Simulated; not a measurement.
## Rhombohedral A7 Bi: properties by level of theory

Reference values: lattice constant a 4.533 Å (measured, low temperature, zero-point motion not removed, hexagonal setting; as tabulated in Arnaud et al. (2016), arXiv:1602.08959); lattice parameter c 11.796 Å (measured, low temperature, zero-point motion not removed, hexagonal setting; as tabulated in Arnaud et al. (2016), arXiv:1602.08959).

```csv
level (code),equilibrium lattice constant a (Å),c axis length (Å)
LDA,4.492,[?]
PBE,4.580,[?]
r²SCAN+rVV10,4.519,12.059
PBE0,[?],[?]
```

### Question
Fill in the missing entries.

### Answer

- LDA, c axis length (Å): 11.501
- PBE, c axis length (Å): 12.195
- PBE0, equilibrium lattice constant a (Å): 4.498
- PBE0, c axis length (Å): 12.442

Differences from the reference values (errors of the level alone only where the reference is corrected to a static lattice):

```csv
level,lattice constant a (%),lattice parameter c (%)
LDA,-0.90,-2.50
PBE,+1.04,+3.38
r²SCAN+rVV10,-0.31,+2.23
PBE0,-0.77,+5.48
```

Nearest: lattice constant a, not ranked (one source); lattice parameter c, not ranked (one source).

Caveats: LDA has no dispersion term either, though it tends to give short spacings of layers, chains or molecules (LDA); the cell comes from a level without a dispersion term, which matters for the spacing of layers, chains or molecules (PBE, PBE0). The program's density-functional and Hartree–Fock values are scalar-relativistic unless marked +SOC, with PAW data made under PBE.

Differences are worked out from the printed values.

Static lattice: no zero-point or thermal effects.
